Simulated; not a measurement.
# CH₃S (doublet): one geometry, many settings at a displaced geometry (v2), part 2 of 2

Gaussian basis; the settings change from run to run.

## Step 4: MRCISD+Q(relaxed)(1,4)/6-31G

in.yaml reads:

```yaml
crystal:
  periodic: [false, false, false]
  atoms:
    - {symbol: C, position_ang: [0.116559, 0.048226, 1.172898]}
    - {symbol: S, position_ang: [-0.048315, -0.054697, -0.519275]}
    - {symbol: H, position_ang: [0.028306, 0.973547, 1.686920]}
    - {symbol: H, position_ang: [0.111414, -0.959930, 1.743892]}
    - {symbol: H, position_ang: [0.008356, 1.151768, -0.887776]}
basis:
  gaussian: {orbitals: 6-31G}
magnetization: {spin_polarized: false, initial_magnetization: 1}
correlation: {method: fic_mrcisd_q_relaxed, electrons: all, active_space: {window: {electrons: 1, orbitals: 4}}}
scf: {lower_state_search: light}
```

Launch:

```
dft run in.yaml --threads 1 --pin off --events-out ev --progress --plain --max-ram 2393MiB
```

Output (excerpt; [...] marks lines left out):

```text
Functional definition: HF
  name "HF"
  cite "Fock, Z. Phys. 61, 126 (1930) doi:10.1007/BF01340294"
  parent pbe
[...]
363 factors; integrals over basis functions are off by at most 2.7e-4 eV
[...]
mean field -11891.34438839 eV, -436.9988460306 hartree, gradient 1.5e-6 eV, S^2 0.750000; 0 other end points of the search recorded, 0 dependent functions left out
reference -11891.34438839 eV, -436.9988460306 hartree; 13, 12 occupied and 15, 16 virtual orbitals, 363 factors
state -11891.34438839 eV, -436.9988460306 hartree
contracted CI cycle   1: correlation 0.00000000 eV, 0.0000000000 hartree, residual 1.69e1 eV
contracted CI cycle   2: correlation -3.90353446 eV, -0.1434522456 hartree, residual 2.98e0 eV
contracted CI cycle   3: correlation -4.07297382 eV, -0.1496790270 hartree, residual 9.18e-1 eV
contracted CI cycle   4: correlation -4.09055946 eV, -0.1503252875 hartree, residual 2.44e-1 eV
contracted CI cycle   5: correlation -4.09205162 eV, -0.1503801232 hartree, residual 9.21e-2 eV
contracted CI cycle   6: correlation -4.09222172 eV, -0.1503863745 hartree, residual 3.33e-2 eV
contracted CI cycle   7: correlation -4.09224286 eV, -0.1503871511 hartree, residual 1.27e-2 eV
contracted CI cycle   8: correlation -4.09224614 eV, -0.1503872717 hartree, residual 4.54e-3 eV
contracted CI cycle   9: correlation -4.09224640 eV, -0.1503872815 hartree, residual 1.17e-3 eV
state -11891.34438839 eV, -436.9988460306 hartree; corrected -11895.76106209 eV, -437.1611557952 hartree
WARN: 3 active orbitals are nearly empty or full. The corrections depend on them more than the energy does, and are more stable in an active space without them
Total energy: -11895.76106209 eV, -437.1611557952 hartree
```

It took 0.69 s on 1 thread of Intel Xeon at 2.60GHz, shared host.

From the report: 4 determinants; active occupations 1.00, 0.00, 0.00, 0.00. The report marks this result as in doubt.

## Step 5: MRCISD+Q(relaxed)(11,6)/STO-3G

Changes to in.yaml since step 4:

```diff
@@ -9,5 +9,5 @@
 basis:
-  gaussian: {orbitals: 6-31G}
+  gaussian: {orbitals: STO-3G}
 magnetization: {spin_polarized: false, initial_magnetization: 1}
-correlation: {method: fic_mrcisd_q_relaxed, electrons: all, active_space: {window: {electrons: 1, orbitals: 4}}}
+correlation: {method: fic_mrcisd_q_relaxed, electrons: all, active_space: {window: {electrons: 11, orbitals: 6}, states: [{multiplicity: 2, weights: [1, 1]}]}}
 scf: {lower_state_search: light}
```

The command is unchanged.

Output (excerpt; [...] marks lines left out):

```text
Functional definition: HF
  name "HF"
  cite "Fock, Z. Phys. 61, 126 (1930) doi:10.1007/BF01340294"
  parent pbe
[...]
281 factors; integrals over basis functions are off by at most 3.2e-8 eV
[...]
mean field -11761.90016689 eV, -432.2418586308 hartree, gradient 1.5e-6 eV, S^2 0.750000; 0 other end points of the search recorded, 0 dependent functions left out
reference -11761.90016689 eV, -432.2418586308 hartree; 13, 12 occupied and 4, 5 virtual orbitals, 281 factors
state -11761.47045496 eV, -432.2260670087 hartree
state -11754.06831314 eV, -431.9540433141 hartree
contracted CI cycle   1: correlation 0.00000000 eV, 0.0000000000 hartree, residual 1.16e1 eV
contracted CI cycle   2: correlation -2.63865588 eV, -0.0969688152 hartree, residual 3.05e0 eV
contracted CI cycle   3: correlation -2.83586685 eV, -0.1042161844 hartree, residual 6.78e-1 eV
contracted CI cycle   4: correlation -2.84273389 eV, -0.1044685438 hartree, residual 1.59e-1 eV
[...]
contracted CI cycle   4: correlation -2.90921898 eV, -0.1069118257 hartree, residual 4.82e-1 eV
contracted CI cycle   5: correlation -2.91015734 eV, -0.1069463096 hartree, residual 2.60e-1 eV
contracted CI cycle   6: correlation -2.91015314 eV, -0.1069461553 hartree, residual 2.80e-1 eV
contracted CI cycle   7: correlation -2.91138728 eV, -0.1069915090 hartree, residual 9.36e-2 eV
contracted CI cycle   8: correlation -2.91153278 eV, -0.1069968563 hartree, residual 3.14e-2 eV
contracted CI cycle   9: correlation -2.91156677 eV, -0.1069981053 hartree, residual 1.57e-2 eV
contracted CI cycle  10: correlation -2.91157816 eV, -0.1069985237 hartree, residual 1.16e-2 eV
contracted CI cycle  11: correlation -2.91158080 eV, -0.1069986209 hartree, residual 4.56e-3 eV
contracted CI cycle  12: correlation -2.91158119 eV, -0.1069986351 hartree, residual 1.65e-3 eV
state -11754.06831314 eV, -431.9540433141 hartree; corrected -11757.23947321 eV, -432.0705812974 hartree
WARN: 4 active orbitals are nearly empty or full. The corrections depend on them more than the energy does, and are more stable in an active space without them
Total energy: -11760.88125669 eV, -432.2044143716 hartree
```

It took 0.84 s on 1 thread of Intel Xeon at 2.60GHz, shared host.

From the report: 6 determinants; active occupations (of the averaged states) 2.00, 2.00, 2.00, 2.00, 1.50, 1.50. The report marks this result as in doubt.

## Step 6: The runs in one table

 † marks a result that the program doubts.

```csv
level,correlated,functions,energy (eV),time
"NEVPT2(17,9)/STO-3G (lowest root of an average) †",all,17,-11763.3228,1.3 s
"MRCISD+Q(relaxed)(13,8)/STO-3G (lowest root of an average)",valence,17,-11764.4809,12 s
"MRCISD+Q(relaxed)(1,4)/6-31G †",all,28,-11895.7611,0.69 s
"MRCISD+Q(relaxed)(11,6)/STO-3G (mean of several states) †",all,17,-11760.8813,0.84 s
```

## Step 7: What came out

What follows sums up all 2 parts.

```
quantity                                                             value
    runs                                                                 4
quickest                            MRCISD+Q(relaxed)(1,4)/6-31G †, 0.69 s
 slowest  MRCISD+Q(relaxed)(13,8)/STO-3G (lowest root of an average), 12 s
```

What this shows: Total energies in different bases, with other cores or another treatment of relativity can't be set against each other. MRCISD+Q(relaxed)(13,8)/STO-3G (lowest root of an average) took 18 times as long as MRCISD+Q(relaxed)(1,4)/6-31G †; the jobs differ in more than the method.
